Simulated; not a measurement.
**H2S (triplet): one geometry, many settings at distance H1–H2 along a hydrogen transfer = 0.693 Å**

Aim: run H2S (triplet) at one geometry under a spread of methods and options, and see what each costs and gives.

Program: an electronic-structure code, Gaussian basis. Level of theory: the settings change from run to run. These are calculated values, not measurements.

3 further runs of the same task are left out: 3 that didn't finish.

## 1. The geometry

The geometry derives from fragments relaxed apart (PBE0/def2-TZVP) and kept rigid, so it is no stationary point. A hydrogen atom is moved between rigid fragments.

3 atoms, charge 0, spin multiplicity 3.

Atoms are counted from 1 here; the program's logs count them from 0.

Bond lengths: H1–H2 0.693 Å.

## 2. CASSCF(2,6)/cc-pVDZ

File in.yaml:

```yaml
crystal:
  periodic: [false, false, false]
  atoms:
    - {symbol: H, position_ang: [0.000000, 0.000000, -1.147000]}
    - {symbol: H, position_ang: [0.000000, 0.000000, -0.454000]}
    - {symbol: S, position_ang: [0.000000, 0.000000, 1.601000]}
basis:
  gaussian: {orbitals: cc-pVDZ}
magnetization: {spin_polarized: false, initial_magnetization: 2}
correlation: {active_space: {window: {electrons: 2, orbitals: 6}}}
```

Run with:

```console
> dft run in.yaml --threads 1 --pin off --events-out ev --progress --plain --max-ram 2393MiB
```

Standard output:

```text
Functional definition: HF
  name "HF"
  cite "Fock, Z. Phys. 61, 126 (1930) doi:10.1007/BF01340294"
  parent pbe
  exchange = exact_x
  correlation = 0
276 factors; integrals over basis functions are off by at most 1.3e-3 eV
mean field evaluation 1: about -10846.0493 eV, gradient 6.9e0 eV
mean field evaluation 2: about -10846.0499 eV, gradient 6.9e0 eV
mean field evaluation 4: about -10846.5672 eV, gradient 3.6e-1 eV
mean field evaluation 8: about -10846.5694 eV, gradient 9.8e-5 eV
mean field evaluation 16: about -10846.5693 eV, gradient 3.1e-2 eV
mean field evaluation 32: about -10846.3485 eV, gradient 2.8e-1 eV
mean field -10846.56935296 eV, -398.6040716526 hartree, gradient 6.9e-6 eV, S^2 2.000000; 8 other end points of the search recorded, 0 dependent functions left out
reference -10846.56935296 eV, -398.6040716526 hartree; 10, 8 occupied and 18, 20 virtual orbitals, 276 factors
state -10846.73714007 eV, -398.6102377150 hartree
Total energy: -10846.73714007 eV, -398.6102377150 hartree
```

Run time: 1.4 s. Hardware: 1 thread of Arm Neoverse V1, shared host.

From the report: 36 determinants; active occupations 1.00, 1.00, 0.00, 0.00, 0.00, 0.00.

## 3. MP2 on ROHF/6-31G

in.yaml, as its differences from that of step 2:

```diff
@@ -7,4 +7,5 @@
 basis:
-  gaussian: {orbitals: cc-pVDZ}
+  gaussian: {orbitals: 6-31G}
 magnetization: {spin_polarized: false, initial_magnetization: 2}
-correlation: {active_space: {window: {electrons: 2, orbitals: 6}}}
+correlation: {method: mp2, electrons: all}
+output: {forces: true}
```

Same command.

Standard output, cut to the lines that bear on the results:

```text
Functional definition: HF
  name "HF"
  cite "Fock, Z. Phys. 61, 126 (1930) doi:10.1007/BF01340294"
  parent pbe
[...]
204 factors; integrals over basis functions are off by at most 1.2e-3 eV
[...]
mean field -10845.95266853 eV, -398.5814089176 hartree, gradient 6.0e-6 eV, S^2 2.000000; 9 other end points of the search recorded, 0 dependent functions left out
[...]
reference -10845.95266853 eV, -398.5814089176 hartree; 10, 8 occupied and 7, 9 virtual orbitals, 204 factors
second order -1.06325332 eV of doubles, -0.01220328 eV of singles
[...]
Total energy: -10847.02812512 eV, -398.6209312185 hartree
Atom 0 at     0.000000     0.000000    -1.147000 Å, force     0.000000     0.000000    -2.246686 eV/Å
Atom 1 at     0.000000     0.000000    -0.454000 Å, force    -0.000000     0.000000     1.151762 eV/Å
Atom 2 at     0.000000     0.000000     1.601000 Å, force     0.000000    -0.000000     1.094923 eV/Å
Dipole moment:     0.000000     0.000000    -0.058248 e Å
```

It took 0.24 s on 1 thread of Arm Neoverse V1, shared host.

## 4. CCSD(T) on ROHF/def2-SVP

in.yaml, as its differences from that of step 3:

```diff
@@ -7,5 +7,7 @@
 basis:
-  gaussian: {orbitals: 6-31G}
+  gaussian: {orbitals: def2-SVP}
 magnetization: {spin_polarized: false, initial_magnetization: 2}
-correlation: {method: mp2, electrons: all}
+correlation: {method: ccsd_t, electrons: outside_noble_gas}
+accuracy: high
+scf: {lower_state_search: off}
 output: {forces: true}
```

Same command.

Standard output, cut to the lines that bear on the results:

```text
Functional definition: HF
  name "HF"
  cite "Fock, Z. Phys. 61, 126 (1930) doi:10.1007/BF01340294"
  parent pbe
[...]
434 factors; integrals over basis functions are off by at most 4.0e-9 eV
[...]
mean field -10843.03327299 eV, -398.4741231106 hartree, gradient 2.5e-8 eV, S^2 2.000000; 0 other end points of the search recorded, 0 dependent functions left out
5 core orbitals not correlated: weight in the atoms' cores, before any rotation towards them, 1.000 or more for the frozen orbitals, at most 0.000 for the correlated occupied ones
reference -10843.03327299 eV, -398.4741231106 hartree; 5, 3 occupied and 18, 20 virtual orbitals, 434 factors
second order -3.09288976 eV of doubles, -0.07473739 eV of singles
cycle   1  -3.69427290 eV  change   -5.3e-1 eV  update   4.4e-2
[...]
cycle  18  -3.85100484 eV  change  -5.8e-10 eV  update  6.4e-10
perturbative correction -0.04074192 eV, -0.0014972380 hartree
[...]
Total energy: -10846.92501976 eV, -398.6171421662 hartree
Atom 0 at     0.000000     0.000000    -1.147000 Å, force    -0.000000    -0.000000    -3.237530 eV/Å
Atom 1 at     0.000000     0.000000    -0.454000 Å, force     0.000000     0.000000     2.344456 eV/Å
Atom 2 at     0.000000     0.000000     1.601000 Å, force     0.000000     0.000000     0.893074 eV/Å
Dipole moment:     0.000000     0.000000    -0.029805 e Å
Checks for a lower state left out: starts, cluster_reference, orbital_swaps, neighbouring_geometries, increment
```

It took 0.96 s on 1 thread of Arm Neoverse V1, shared host.

From the report: correlation -3.8917 eV; T1 0.013; largest double amplitude 0.05.

## 5. NEVPT4(SD)(2,7)/def2-mTZVP

File in.yaml:

```yaml
crystal:
  periodic: [false, false, false]
  atoms:
    - {symbol: H, position_ang: [0.000000, 0.000000, -1.147000]}
    - {symbol: H, position_ang: [0.000000, 0.000000, -0.454000]}
    - {symbol: S, position_ang: [0.000000, 0.000000, 1.601000]}
basis:
  gaussian: {orbitals: def2-mTZVP}
magnetization: {spin_polarized: false, initial_magnetization: 2}
correlation: {method: fic_nevpt4_sd, electrons: outside_noble_gas, active_space: {window: {electrons: 2, orbitals: 7}}}
```

Launched as before.

Standard output, cut to the lines that bear on the results:

```text
Functional definition: HF
  name "HF"
  cite "Fock, Z. Phys. 61, 126 (1930) doi:10.1007/BF01340294"
  parent pbe
[...]
266 factors; integrals over basis functions are off by at most 1.8e-3 eV
[...]
mean field -10846.65516558 eV, -398.6072252081 hartree, gradient 3.2e-6 eV, S^2 2.000000; 8 other end points of the search recorded, 0 dependent functions left out
reference -10846.65516558 eV, -398.6072252081 hartree; 10, 8 occupied and 18, 20 virtual orbitals, 266 factors
state -10846.81945982 eV, -398.6132629100 hartree
state -10846.81945982 eV, -398.6132629100 hartree; corrected -10850.33241623 eV, -398.7423616771 hartree
WARN: 1 active orbitals are nearly empty or full. The corrections depend on them more than the energy does, and are more stable in an active space without them
Total energy: -10850.33241623 eV, -398.7423616771 hartree
```

It took 1.9 s on 1 thread of Arm Neoverse V1, shared host.

From the report: 24 determinants; active occupations 1.00, 1.00, 0.00, 0.00, 0.00, 0.00, 0.00. The report marks this result as in doubt.

## 6. CASSCF(6,4)/6-31G

File in.yaml:

```yaml
crystal:
  periodic: [false, false, false]
  atoms:
    - {symbol: H, position_ang: [0.000000, 0.000000, -1.147000]}
    - {symbol: H, position_ang: [0.000000, 0.000000, -0.454000]}
    - {symbol: S, position_ang: [0.000000, 0.000000, 1.601000]}
basis:
  gaussian: {orbitals: 6-31G}
magnetization: {spin_polarized: false, initial_magnetization: 2}
hamiltonian: {pseudopotentials: {relativity: scalar}}
correlation: {active_space: {window: {electrons: 6, orbitals: 4}}}
scf: {lower_state_search: light}
output: {forces: true}
```

Same command.

Standard output, cut to the lines that bear on the results:

```text
Functional definition: HF
  name "HF"
  cite "Fock, Z. Phys. 61, 126 (1930) doi:10.1007/BF01340294"
  parent pbe
[...]
204 factors; integrals over basis functions are off by at most 1.2e-3 eV
[...]
mean field -10872.21643077 eV, -399.5465843777 hartree, gradient 6.0e-6 eV, S^2 2.000000; 9 other end points of the search recorded, 0 dependent functions left out
reference -10872.21643077 eV, -399.5465843777 hartree; 10, 8 occupied and 7, 9 virtual orbitals, 204 factors
state -10872.21796010 eV, -399.5466405798 hartree
[...]
Total energy: -10872.21796010 eV, -399.5466405798 hartree
Relativity: scalar
Atom 0 at     0.000000     0.000000    -1.147000 Å, force    -0.000000     0.000000    -1.921788 eV/Å
Atom 1 at     0.000000     0.000000    -0.454000 Å, force     0.000000    -0.000000     0.706996 eV/Å
Atom 2 at     0.000000     0.000000     1.601000 Å, force     0.000000     0.000000     1.214792 eV/Å
Dipole moment:     0.000000     0.000000    -0.049101 e Å
```

Wall time 0.3 s (1 thread of Arm Neoverse V1, shared host).

From the report: 16 determinants; active occupations 2.00, 2.00, 1.00, 1.00.

## 7. CCSDT(Q)/B/6-31G

File in.yaml:

```yaml
crystal:
  periodic: [false, false, false]
  atoms:
    - {symbol: H, position_ang: [0.000000, 0.000000, -1.147000]}
    - {symbol: H, position_ang: [0.000000, 0.000000, -0.454000]}
    - {symbol: S, position_ang: [0.000000, 0.000000, 1.601000]}
basis:
  gaussian: {orbitals: 6-31G}
magnetization: {spin_polarized: false, initial_magnetization: 2}
hamiltonian: {xc: {name: PBE0}}
correlation: {method: ccsdt_q_b, electrons: valence}
accuracy: high
scf: {omitted_lower_state_checks: [cluster_reference]}
```

The command is unchanged.

Standard output, cut to the lines that bear on the results:

```text
Functional definition: PBE0
  name "PBE0"
  cite "Adamo & Barone, J. Chem. Phys. 110, 6158 (1999) doi:10.1063/1.478522"
  cite "Perdew, Burke & Ernzerhof, Phys. Rev. Lett. 77, 3865 (1996) doi:10.1103/PhysRevLett.77.3865"
  parent pbe
[...]
327 factors; integrals over basis functions are off by at most 4.4e-9 eV
[...]
mean field -10860.00760366 eV, -399.0979182570 hartree, gradient 1.7e-8 eV, S^2 2.000000; 2 other end points of the search recorded, 0 dependent functions left out
5 core orbitals not correlated: weight in the atoms' cores, before any rotation towards them, 1.000 or more for the frozen orbitals, at most 0.000 for the correlated occupied ones
reference -10845.84942494 eV, -398.5776147859 hartree; 5, 3 occupied and 7, 9 virtual orbitals, 327 factors
second order -1.00725706 eV of doubles, -0.06935875 eV of singles
cycle   1  -1.31817975 eV  change   -2.4e-1 eV  update   3.6e-2
[...]
cycle  19  -1.42933058 eV  change   3.8e-10 eV  update  5.7e-10
perturbative correction 0.00025635 eV, 0.0000094208 hartree
Total energy: -10847.27849917 eV, -398.6301322950 hartree
Checks for a lower state left out: cluster_reference
```

It took 3.4 s on 1 thread of Arm Neoverse V1, shared host.

From the report: correlation -1.4291 eV; T1 0.017; largest double amplitude 0.05. The orbitals are Kohn-Sham ones, so correlation energy and T1 don't compare with those on Hartree-Fock orbitals.

## 8. CASSCF(6,7)/def2-SVPD

File in.yaml:

```yaml
crystal:
  periodic: [false, false, false]
  atoms:
    - {symbol: H, position_ang: [0.000000, 0.000000, -1.147000]}
    - {symbol: H, position_ang: [0.000000, 0.000000, -0.454000]}
    - {symbol: S, position_ang: [0.000000, 0.000000, 1.601000]}
basis:
  gaussian: {orbitals: def2-SVPD}
magnetization: {spin_polarized: false, initial_magnetization: 2}
correlation: {active_space: {window: {electrons: 6, orbitals: 7}}}
accuracy: high
output: {forces: true}
```

Launched as before.

Standard output, cut to the lines that bear on the results:

```text
Functional definition: HF
  name "HF"
  cite "Fock, Z. Phys. 61, 126 (1930) doi:10.1007/BF01340294"
  parent pbe
[...]
668 factors; integrals over basis functions are off by at most 3.6e-9 eV
[...]
mean field -10843.17079467 eV, -398.4791769391 hartree, gradient 2.2e-8 eV, S^2 2.000000; 8 other end points of the search recorded, 0 dependent functions left out
reference -10843.17079467 eV, -398.4791769391 hartree; 10, 8 occupied and 33, 35 virtual orbitals, 668 factors
state -10844.40556673 eV, -398.5245539752 hartree
the orbitals are reached from a further start. From the first start the search ends at -10844.13020511 eV, -398.5144346223 hartree
[...]
Total energy: -10844.40556673 eV, -398.5245539752 hartree
Atom 0 at     0.000000     0.000000    -1.147000 Å, force    -0.000000     0.000000    -3.437335 eV/Å
Atom 1 at     0.000000     0.000000    -0.454000 Å, force     0.000000    -0.000000     2.372458 eV/Å
Atom 2 at     0.000000     0.000000     1.601000 Å, force     0.000000    -0.000000     1.064877 eV/Å
Dipole moment:    -0.000000     0.000000    -0.035552 e Å
```

Run time: 11 s. Hardware: 1 thread of Arm Neoverse V1, shared host.

From the report: 1,225 determinants; active occupations 1.98, 1.98, 1.00, 1.00, 0.02, 0.01, 0.01.

## 9. MRCISD+Q(6,7)/6-31G

File in.yaml:

```yaml
crystal:
  periodic: [false, false, false]
  atoms:
    - {symbol: H, position_ang: [0.000000, 0.000000, -1.147000]}
    - {symbol: H, position_ang: [0.000000, 0.000000, -0.454000]}
    - {symbol: S, position_ang: [0.000000, 0.000000, 1.601000]}
basis:
  gaussian: {orbitals: 6-31G}
magnetization: {spin_polarized: false, initial_magnetization: 2}
correlation: {method: fic_mrcisd_q, electrons: all, active_space: {window: {electrons: 6, orbitals: 7}, states: [{multiplicity: 3, weights: [0.5, 1]}, {multiplicity: 5, weights: [1]}], root: 0}}
scf: {lower_state_search: off}
```

Launched as before.

Standard output, cut to the lines that bear on the results:

```text
Functional definition: HF
  name "HF"
  cite "Fock, Z. Phys. 61, 126 (1930) doi:10.1007/BF01340294"
  parent pbe
[...]
322 factors; integrals over basis functions are off by at most 6.6e-8 eV
[...]
mean field -10845.95268483 eV, -398.5814095166 hartree, gradient 2.5e-6 eV, S^2 2.000000; 0 other end points of the search recorded, 0 dependent functions left out
reference -10845.95268483 eV, -398.5814095166 hartree; 10, 8 occupied and 7, 9 virtual orbitals, 322 factors
state -10846.51377662 eV, -398.6020292597 hartree
state -10846.51377662 eV, -398.6020292597 hartree
contracted CI cycle   1: correlation 0.00000000 eV, 0.0000000000 hartree, residual 7.82e0 eV
contracted CI cycle   2: correlation -0.80523941 eV, -0.0295920025 hartree, residual 2.09e0 eV
contracted CI cycle   3: correlation -0.84603262 eV, -0.0310911255 hartree, residual 4.14e-1 eV
[...]
contracted CI cycle   5: correlation -0.99393241 eV, -0.0365263422 hartree, residual 1.15e-1 eV
contracted CI cycle   6: correlation -0.99413120 eV, -0.0365336476 hartree, residual 4.13e-2 eV
contracted CI cycle   7: correlation -0.99415911 eV, -0.0365346734 hartree, residual 1.65e-2 eV
contracted CI cycle   8: correlation -0.99416309 eV, -0.0365348197 hartree, residual 6.13e-3 eV
contracted CI cycle   9: correlation -0.99416365 eV, -0.0365348403 hartree, residual 2.13e-3 eV
contracted CI cycle  10: correlation -0.99416372 eV, -0.0365348427 hartree, residual 7.60e-4 eV
state -10835.99482070 eV, -398.2154647596 hartree; corrected -10837.01929962 eV, -398.2531136654 hartree
an earlier search ended where averaged states of different weights were degenerate, so these states were given the mean of their weights and the orbitals were optimised with it
Total energy: -10847.38061206 eV, -398.6338848746 hartree
Checks for a lower state left out: stability, starts, cluster_reference, orbital_swaps, neighbouring_geometries, increment
```

It took 21 s on 1 thread of Arm Neoverse V1, shared host.

From the report: 300 determinants; active occupations (of the averaged states) 1.94, 1.30, 1.30, 1.04, 0.40, 0.01, 0.01.

## 10. The runs in one table

Where basis and cores are those of an earlier FCI/6-31G run (-10847.3066 eV), and the state is the same kind, the miss against it is given. † marks a result that the program doubts.

| level | correlated | functions | energy (eV) | from FCI (meV) | time |
| --- | --- | --- | --- | --- | --- |
| CASSCF(2,6)/cc-pVDZ |  | 28 | -10846.7371 |  | 1.4 s |
| MP2 on ROHF/6-31G | all | 17 | -10847.0281 |  | 0.24 s |
| CCSD(T) on ROHF/def2-SVP | outside noble gas | 28 | -10846.9250 |  | 0.96 s |
| NEVPT4(SD)(2,7)/def2-mTZVP † | outside noble gas | 28 | -10850.3324 |  | 1.9 s |
| CASSCF(6,4)/6-31G (relativity set) |  | 17 | -10872.2180 |  | 0.3 s |
| CCSDT(Q)/B/6-31G (on PBE0 orbitals) | valence | 17 | -10847.2785 | 28.1 | 3.4 s |
| CASSCF(6,7)/def2-SVPD |  | 43 | -10844.4056 |  | 11 s |
| MRCISD+Q(6,7)/6-31G (lowest root of an average) | all | 17 | -10847.3806 |  | 21 s |

## 11. Outcome

| quantity | value |
| --- | --- |
| runs | 8 |
| quickest | MP2 on ROHF/6-31G, 0.24 s |
| slowest | MRCISD+Q(6,7)/6-31G (lowest root of an average), 21 s |

What this shows: Total energies in different bases, with other cores or another treatment of relativity can't be set against each other. MRCISD+Q(6,7)/6-31G (lowest root of an average) took 88 times as long as MP2 on ROHF/6-31G; the jobs differ in more than the method. Cores frozen from Kohn-Sham orbitals shift the total energy.
